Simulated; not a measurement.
**Ladder of methods for the equilibrium lattice constant a of rock-salt YN**

Reference value: 4.877 Å (measured, temperature not stated, not corrected to a static lattice; as tabulated in Soto et al. (2007), arXiv:cond-mat/0703568).

**Question.** Put these levels in order of the equilibrium lattice constant a that they give for rock-salt YN, smallest first: Hartree–Fock, LDA, PBE, rVV10, r²SCAN+rVV10.

**Answer.** LDA (4.820 Å), r²SCAN+rVV10 (4.884 Å), PBE (4.906 Å), rVV10 (4.929 Å), Hartree–Fock (4.961 Å)

Differences against the reference: LDA -1.17 %, PBE +0.59 %, rVV10 +1.07 %, r²SCAN+rVV10 +0.14 %, Hartree–Fock +1.72 %.

The measured value isn't corrected to a static lattice, so vibrations enter the comparison. A static lattice is as a rule a little smaller than the measured one.  Cutoffs and k meshes differ between the levels. The program's density-functional and Hartree–Fock values are scalar-relativistic unless marked +SOC, with PAW data made under PBE.

Differences are worked out from the printed values.
